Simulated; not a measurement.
A surface is cut from this relaxed crystal of VN$_{2}$:

```
V N
1.0
    -2.15335    2.15335    2.48424
     2.15335   -2.15335    2.48424
     2.15335    2.15335   -2.48424
V N
2 4
Cartesian
  0.0000 0.0000 1.2421
  0.0000 0.0000 3.7264
  2.6425 0.4891 0.0000
  1.6642 0.4891 2.4842
  -0.4891 1.6642 2.4842
  0.4891 1.6642 0.0000
```

Miller indices refer to the conventional cell of I4/mcm (No. 140), a = 4.307 Å, b = 4.307 Å, c = 4.968 Å, α = 90.00°, β = 90.00°, γ = 90.00°.

Consider the (110) slab of 17 planes, 12.2 Å thick with 15 Å of vacuum as cut; outer planes N (top) and N (bottom), all atoms relaxed.

Computed with DFT PBE, scalar-relativistic, plane waves, PAW. Settings: cutoff 420 eV, Γ-centred mesh 9×9×1 on the computed 26-atom cell, Gaussian smearing of 0.10 eV; no spin polarisation. A dipole correction removes the field between periodic images along c.

The slab isn't stoichiometric (V4N9), so its surface energy depends on the chemical potentials; it is given with the excess atoms taken from the element's standard state, a limit at which the compound may itself be unstable, so the figure can be too low.

Question: Give the surface energy with the excess atoms taken from the elements.

Answer: 2.38 J/m².

Question: Predict the work function.

Answer: 5.73 eV.

Question: The top two planes lie 0.692 Å apart in the bulk. How does relaxation change this?

Answer: The spacing becomes 0.832 Å (+20.2 %).

Run times: 6 of the runs behind this took 4 s to 6.5 min of wall time each (median 44 s), on 1 to 4 threads of Arm Neoverse V1 (where recorded). For example: PBE single point (2 runs, 6 to 26 atoms), 9.4 to 78 s each on 2 to 4 threads; PBE relaxation (26 atoms), 6.5 min on 4 threads. The times give a sense of scale, and aren't a controlled comparison. Some hosts were shared with other jobs. The program was a development build.
